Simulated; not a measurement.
# SiC+ (doublet): correlated methods under varied settings at distance Si1–C2 = 4.078 Å

What do other methods and options give for SiC+ (doublet) at this geometry, and how long do they take?

The runs use an electronic-structure code, Gaussian basis; the settings change from run to run.

22 further runs of the same task are left out: 2 for a known fault of the program, 15 that didn't finish, 5 set aside as unsound or not needed.

### 1 The system

The geometry derives from a PBE0/def2-TZVP stationary point (not a proven minimum). One bond is set to the value named and the two fragments are kept rigid.

2 atoms, charge 1, spin multiplicity 2.

Atoms are counted from 1 here; the program's logs count them from 0.

No contacts short enough for the rule that draws bonds.

### 2 CASCI(3,8)/cc-pVDZ

Contents of in.yaml:

```yaml
crystal:
  periodic: [false, false, false]
  atoms:
    - {symbol: Si, position_ang: [0.000000, 0.000000, 0.000000]}
    - {symbol: C, position_ang: [0.000000, 0.000000, 4.078000]}
basis:
  gaussian: {orbitals: cc-pVDZ}
total_charge: 1
magnetization: {spin_polarized: false, initial_magnetization: 1}
correlation: {active_space: {window: {electrons: 3, orbitals: 8}, fixed_orbitals: true, states: [{multiplicity: 2, weights: [1, 1]}]}}
output: {forces: true}
```

On the command line:

```console
$ dft run in.yaml --threads 1 --pin off --events-out ev --progress --plain --max-ram 2393MiB
```

The program printed:

```text
Functional definition: HF
  name "HF"
  cite "Fock, Z. Phys. 61, 126 (1930) doi:10.1007/BF01340294"
  parent pbe
  exchange = exact_x
  correlation = 0
550 factors; integrals over basis functions are off by at most 1.0e-7 eV
mean field evaluation 1: about -8865.6382 eV, gradient 2.6e1 eV
mean field evaluation 2: about -8865.6385 eV, gradient 2.6e1 eV
mean field evaluation 4: about -8874.3453 eV, gradient 7.6e0 eV
mean field evaluation 8: about -8875.4636 eV, gradient 6.6e-1 eV
mean field evaluation 16: about -8875.4696 eV, gradient 6.3e-6 eV
mean field evaluation 32: about -8875.6591 eV, gradient 7.8e-5 eV
mean field evaluation 64: about -8875.5479 eV, gradient 3.1e0 eV
mean field evaluation 96: about -8875.6591 eV, gradient 9.8e-7 eV
mean field evaluation 128: about -8875.6542 eV, gradient 6.0e-1 eV
mean field evaluation 160: about -8875.6586 eV, gradient 6.6e-2 eV
mean field evaluation 192: about -8875.2408 eV, gradient 1.2e0 eV
mean field evaluation 224: about -8875.6585 eV, gradient 2.4e-1 eV
mean field evaluation 256: about -8875.2331 eV, gradient 4.5e-2 eV
mean field -8875.65909782 eV, -326.1744557070 hartree, gradient 7.9e-7 eV, S^2 0.750000; 23 other end points of the search recorded, 0 dependent functions left out
reference -8875.65909782 eV, -326.1744557070 hartree; 10, 9 occupied and 22, 23 virtual orbitals, 550 factors
state -8877.07968969 eV, -326.2266614953 hartree
state -8877.07695264 eV, -326.2265609108 hartree
the calculation of the forces begins
mean field evaluation 288: about -8875.6591 eV, gradient 7.9e-7 eV
Total energy: -8877.07832117 eV, -326.2266112030 hartree
Atom 0 at     0.000000     0.000000     0.000000 Å, force     0.000000     0.000000     0.174543 eV/Å
Atom 1 at     0.000000     0.000000     4.078000 Å, force    -0.000000    -0.000000    -0.174543 eV/Å
Dipole moment:    -0.000000    -0.000000    -0.997845 e Å
```

Wall time 1.7 s (1 thread of AMD EPYC 7R43, shared host).

From the report: 60 determinants; active occupations (of the averaged states) 1.00, 1.00, 0.50, 0.50, 0.00, 0.00, 0.00, 0.00.

### 3 BCCD(T) on UHF/6-31G

Contents of in.yaml:

```yaml
crystal:
  periodic: [false, false, false]
  atoms:
    - {symbol: Si, position_ang: [0.000000, 0.000000, 0.000000]}
    - {symbol: C, position_ang: [0.000000, 0.000000, 4.078000]}
basis:
  gaussian: {orbitals: 6-31G}
total_charge: 1
magnetization: {spin_polarized: true, initial_magnetization: 1}
correlation: {method: bccd_t, electrons: all}
scf: {omitted_lower_state_checks: [cluster_reference]}
output: {forces: true}
```

Launched as before.

The program printed (excerpt; [...] marks lines left out):

```text
Functional definition: HF
  name "HF"
  cite "Fock, Z. Phys. 61, 126 (1930) doi:10.1007/BF01340294"
  parent pbe
[...]
267 factors; integrals over basis functions are off by at most 1.8e-4 eV
[...]
mean field -8877.15946981 eV, -326.2295933607 hartree, gradient 9.7e-7 eV, S^2 1.752181; 20 other end points of the search recorded, 0 dependent functions left out
reference -8877.15946981 eV, -326.2295933607 hartree; 10, 9 occupied and 12, 13 virtual orbitals, 267 factors
second order -1.26587207 eV of doubles, -0.00000000 eV of singles
cycle   1  -1.68042624 eV  change   -4.1e-1 eV  update   6.5e-2
[...]
cycle   5  -1.97677816 eV  change   7.4e-10 eV  update   6.1e-9
perturbative correction -0.01562868 eV, -0.0005743435 hartree
[...]
Total energy: -8879.15187665 eV, -326.3028129616 hartree
Atom 0 at     0.000000     0.000000     0.000000 Å, force    -0.000000    -0.000000     0.184638 eV/Å
Atom 1 at     0.000000     0.000000     4.078000 Å, force     0.000000    -0.000000    -0.184638 eV/Å
Dipole moment:     0.000000     0.000000    -1.056081 e Å
Checks for a lower state left out: cluster_reference
```

It took 7 s on 1 thread of AMD EPYC 7R43, shared host.

From the report: ⟨S²⟩ of the determinant 1.752 (pure doublet: 0.75); correlation -1.9924 eV; largest double amplitude 0.13. The determinant is far from a pure spin state, so its energy mixes those of several spin states (harmless only where they are near-degenerate, as at dissociation).

### 4 MRCISD+Q(3,5)/cc-pVDZ

Contents of in.yaml:

```yaml
crystal:
  periodic: [false, false, false]
  atoms:
    - {symbol: Si, position_ang: [0.000000, 0.000000, 0.000000]}
    - {symbol: C, position_ang: [0.000000, 0.000000, 4.078000]}
basis:
  gaussian: {orbitals: cc-pVDZ}
total_charge: 1
magnetization: {spin_polarized: false, initial_magnetization: 1}
correlation: {method: fic_mrcisd_q, electrons: valence, active_space: {window: {electrons: 3, orbitals: 5}}}
```

The command is unchanged.

The program printed (excerpt; [...] marks lines left out):

```text
Functional definition: HF
  name "HF"
  cite "Fock, Z. Phys. 61, 126 (1930) doi:10.1007/BF01340294"
  parent pbe
[...]
318 factors; integrals over basis functions are off by at most 3.0e-4 eV
[...]
mean field -8875.65906733 eV, -326.1744545864 hartree, gradient 7.6e-7 eV, S^2 0.750000; 23 other end points of the search recorded, 0 dependent functions left out
reference -8875.65906733 eV, -326.1744545864 hartree; 10, 9 occupied and 22, 23 virtual orbitals, 318 factors
state -8877.87083838 eV, -326.2557356734 hartree
contracted CI cycle   1: correlation 0.00000000 eV, 0.0000000000 hartree, residual 1.20e1 eV
contracted CI cycle   2: correlation -3.23154346 eV, -0.1187570318 hartree, residual 2.21e0 eV
contracted CI cycle   3: correlation -3.36618981 eV, -0.1237051940 hartree, residual 6.12e-1 eV
contracted CI cycle   4: correlation -3.37459244 eV, -0.1240139849 hartree, residual 1.64e-1 eV
contracted CI cycle   5: correlation -3.37516685 eV, -0.1240350941 hartree, residual 4.94e-2 eV
contracted CI cycle   6: correlation -3.37522670 eV, -0.1240372934 hartree, residual 1.68e-2 eV
contracted CI cycle   7: correlation -3.37523579 eV, -0.1240376276 hartree, residual 8.65e-3 eV
contracted CI cycle   8: correlation -3.37523839 eV, -0.1240377231 hartree, residual 4.86e-3 eV
contracted CI cycle   9: correlation -3.37523941 eV, -0.1240377605 hartree, residual 3.56e-3 eV
contracted CI cycle  10: correlation -3.37523991 eV, -0.1240377790 hartree, residual 2.52e-3 eV
contracted CI cycle  11: correlation -3.37524012 eV, -0.1240377867 hartree, residual 1.45e-3 eV
contracted CI cycle  12: correlation -3.37524020 eV, -0.1240377897 hartree, residual 8.74e-4 eV
state -8877.87083838 eV, -326.2557356734 hartree; corrected -8881.57789225 eV, -326.3919673904 hartree
Total energy: -8881.57789225 eV, -326.3919673904 hartree
```

Run time: 3.4 s. Hardware: 1 thread of AMD EPYC 7R43, shared host.

From the report: 12 determinants; active occupations 1.00, 1.00, 1.00, 0.00, 0.00.

### 5 NEVPT4(SD)(1,6)/cc-pVDZ

Edit in.yaml of step 4 so:

```diff
@@ -9,2 +9,2 @@
 magnetization: {spin_polarized: false, initial_magnetization: 1}
-correlation: {method: fic_mrcisd_q, electrons: valence, active_space: {window: {electrons: 3, orbitals: 5}}}
+correlation: {method: fic_nevpt4_sd, electrons: outside_noble_gas, active_space: {window: {electrons: 1, orbitals: 6}, states: [{multiplicity: 2, weights: [1, 1]}]}}
```

The command is unchanged.

The program printed (excerpt; [...] marks lines left out):

```text
Functional definition: HF
  name "HF"
  cite "Fock, Z. Phys. 61, 126 (1930) doi:10.1007/BF01340294"
  parent pbe
[...]
550 factors; integrals over basis functions are off by at most 1.0e-7 eV
[...]
mean field -8875.65909782 eV, -326.1744557070 hartree, gradient 7.9e-7 eV, S^2 0.750000; 23 other end points of the search recorded, 0 dependent functions left out
reference -8875.65909782 eV, -326.1744557070 hartree; 10, 9 occupied and 22, 23 virtual orbitals, 550 factors
state -8875.65812462 eV, -326.1744199425 hartree
state -8875.65812462 eV, -326.1744199425 hartree
state -8875.65812462 eV, -326.1744199425 hartree; corrected -8879.64759036 eV, -326.3210301044 hartree
state -8875.65812462 eV, -326.1744199425 hartree; corrected -8879.64759036 eV, -326.3210301044 hartree
state -8874.74715994 eV, -326.1409426082 hartree
state -8874.74715994 eV, -326.1409426082 hartree
state -8874.74715994 eV, -326.1409426082 hartree; corrected -8880.01750944 eV, -326.3346243798 hartree
state -8874.74715994 eV, -326.1409426082 hartree; corrected -8880.01750944 eV, -326.3346243798 hartree
state -8874.74715994 eV, -326.1409426082 hartree; corrected -8880.01750944 eV, -326.3346243798 hartree
state -8874.74715994 eV, -326.1409426082 hartree; corrected -8880.01750944 eV, -326.3346243798 hartree
the orbitals are reached from a further start. From the first start the search ends at -8875.65812462 eV, -326.1744199425 hartree
WARN: 4 active orbitals are nearly empty or full. The corrections depend on them more than the energy does, and are more stable in an active space without them
WARN: the results are in doubt because another end's mean lies 0.911 eV lower, and its corrected mean 0.370 eV higher
Total energy: -8880.01750944 eV, -326.3346243798 hartree
In doubt: another end's mean lies 0.911 eV lower, and its corrected mean 0.370 eV higher
```

Wall time 4.7 s (1 thread of AMD EPYC 7R43, shared host).

From the report: 2 determinants; active occupations (of the averaged states) 0.50, 0.50, 0.00, 0.00, 0.00, 0.00. Mind the lines of doubt at the end of the log.

### 6 BCCD on ROHF/cc-pVDZ

Contents of in.yaml:

```yaml
crystal:
  periodic: [false, false, false]
  atoms:
    - {symbol: Si, position_ang: [0.000000, 0.000000, 0.000000]}
    - {symbol: C, position_ang: [0.000000, 0.000000, 4.078000]}
basis:
  gaussian: {orbitals: cc-pVDZ}
total_charge: 1
magnetization: {spin_polarized: false, initial_magnetization: 1}
correlation: {method: bccd, electrons: outside_noble_gas}
```

Launched as before.

The program printed (excerpt; [...] marks lines left out):

```text
Functional definition: HF
  name "HF"
  cite "Fock, Z. Phys. 61, 126 (1930) doi:10.1007/BF01340294"
  parent pbe
[...]
318 factors; integrals over basis functions are off by at most 3.0e-4 eV
[...]
mean field -8875.65906733 eV, -326.1744545864 hartree, gradient 7.6e-7 eV, S^2 0.750000; 31 other end points of the search recorded, 0 dependent functions left out
[...]
determinant -8875.65906733 eV, -326.1744545864 hartree, with singles and doubles -8879.90882262 eV, -326.3306302128 hartree
determinant -8875.46955910 eV, -326.1674902876 hartree, with singles and doubles -8879.76207109 eV, -326.3252371935 hartree
determinant -8875.25218447 eV, -326.1595019173 hartree, with singles and doubles -8879.51815795 eV, -326.3162735513 hartree
determinant -8875.23310723 eV, -326.1588008415 hartree, with singles and doubles -8879.50728593 eV, -326.3158740118 hartree
[...]
determinant -8875.65906733 eV, -326.1744545864 hartree, with singles and doubles -8879.97920922 eV, -326.3332168726 hartree
determinant -8875.46955910 eV, -326.1674902876 hartree, with singles and doubles -8879.80215860 eV, -326.3267103824 hartree
determinant -8874.74774696 eV, -326.1409641808 hartree, with singles and doubles -8881.34040872 eV, -326.3832400318 hartree
unrestricted determinant -8877.99004924 eV, -326.2601165916 hartree, S^2 1.7689
6 core orbitals not correlated: weight in the atoms' cores, before any rotation towards them, 1.000 or more for the frozen orbitals, at most 0.000 for the correlated occupied ones
reference -8874.74774696 eV, -326.1409641808 hartree; 4, 3 occupied and 22, 23 virtual orbitals, 318 factors
second order -3.86134229 eV of doubles, -0.08239378 eV of singles
cycle   1  -7.14331169 eV  change   -5.5e-1 eV  update   1.4e-1
[...]
cycle  25  -6.63963037 eV  change    8.3e-6 eV  update   3.0e-6
WARN: these amplitudes may be one of several solutions (largest doubles amplitude 0.12, level shift 4.36 eV)
Total energy: -8881.38737733 eV, -326.3849660963 hartree
```

Run time: 8.5 s. Hardware: 1 thread of AMD EPYC 7R43, shared host.

From the report: correlation -6.6396 eV; largest double amplitude 0.12. The report flags that the cluster equations may have other roots.

### 7 MRCISD+Q(relaxed)(3,5)/cc-pVDZ

Edit in.yaml of step 6 so:

```diff
@@ -9,2 +9,2 @@
 magnetization: {spin_polarized: false, initial_magnetization: 1}
-correlation: {method: bccd, electrons: outside_noble_gas}
+correlation: {method: fic_mrcisd_q_relaxed, electrons: outside_noble_gas, active_space: {window: {electrons: 3, orbitals: 5}}}
```

Launched as before.

The program printed (excerpt; [...] marks lines left out):

```text
Functional definition: HF
  name "HF"
  cite "Fock, Z. Phys. 61, 126 (1930) doi:10.1007/BF01340294"
  parent pbe
[...]
318 factors; integrals over basis functions are off by at most 3.0e-4 eV
[...]
mean field -8875.65906733 eV, -326.1744545864 hartree, gradient 7.6e-7 eV, S^2 0.750000; 23 other end points of the search recorded, 0 dependent functions left out
reference -8875.65906733 eV, -326.1744545864 hartree; 10, 9 occupied and 22, 23 virtual orbitals, 318 factors
state -8877.87083838 eV, -326.2557356734 hartree
contracted CI cycle   1: correlation 0.00000000 eV, 0.0000000000 hartree, residual 1.20e1 eV
contracted CI cycle   2: correlation -3.23154346 eV, -0.1187570318 hartree, residual 2.23e0 eV
contracted CI cycle   3: correlation -3.36559946 eV, -0.1236834989 hartree, residual 6.49e-1 eV
contracted CI cycle   4: correlation -3.37531914 eV, -0.1240406906 hartree, residual 1.93e-1 eV
contracted CI cycle   5: correlation -3.37622998 eV, -0.1240741634 hartree, residual 5.36e-2 eV
contracted CI cycle   6: correlation -3.37631052 eV, -0.1240771230 hartree, residual 2.08e-2 eV
contracted CI cycle   7: correlation -3.37632539 eV, -0.1240776694 hartree, residual 1.12e-2 eV
contracted CI cycle   8: correlation -3.37632958 eV, -0.1240778234 hartree, residual 5.61e-3 eV
contracted CI cycle   9: correlation -3.37633068 eV, -0.1240778640 hartree, residual 3.62e-3 eV
contracted CI cycle  10: correlation -3.37633134 eV, -0.1240778881 hartree, residual 2.80e-3 eV
contracted CI cycle  11: correlation -3.37633169 eV, -0.1240779011 hartree, residual 1.84e-3 eV
contracted CI cycle  12: correlation -3.37633182 eV, -0.1240779057 hartree, residual 1.13e-3 eV
state -8877.87083838 eV, -326.2557356734 hartree; corrected -8881.57921096 eV, -326.3920158521 hartree
Total energy: -8881.57921096 eV, -326.3920158521 hartree
```

It took 3.3 s on 1 thread of AMD EPYC 7R43, shared host.

From the report: 12 determinants; active occupations 1.00, 1.00, 1.00, 0.00, 0.00.

### 8 The runs in one table

Where basis and cores are those of an earlier FCI/cc-pVDZ run (-8881.4922 eV), and the state is the same kind, the miss against it is given. † marks a result that the program doubts.

```
                                             level         correlated  functions  energy (eV)  from FCI (meV)   time
       CASCI(3,8)/cc-pVDZ (mean of several states)                            32   -8877.0783                  1.7 s
                              BCCD(T) on UHF/6-31G                all         22   -8879.1519                    7 s
                             MRCISD+Q(3,5)/cc-pVDZ            valence         32   -8881.5779                  3.4 s
NEVPT4(SD)(1,6)/cc-pVDZ (mean of several states) †  outside noble gas         32   -8880.0175                  4.7 s
                            BCCD on ROHF/cc-pVDZ †  outside noble gas         32   -8881.3874           104.8  8.5 s
                    MRCISD+Q(relaxed)(3,5)/cc-pVDZ  outside noble gas         32   -8881.5792           -87.0  3.3 s
```

### 9 Outcome

```
quantity                                               value
    runs                                                   6
quickest  CASCI(3,8)/cc-pVDZ (mean of several states), 1.7 s
 slowest                       BCCD on ROHF/cc-pVDZ †, 8.5 s
```

In words: Total energies in different bases, with other cores or another treatment of relativity can't be set against each other. BCCD on ROHF/cc-pVDZ † took 5 times as long as CASCI(3,8)/cc-pVDZ (mean of several states); the jobs differ in more than the method. Among the correlated runs with a miss given, it spans -87 to +105 meV.
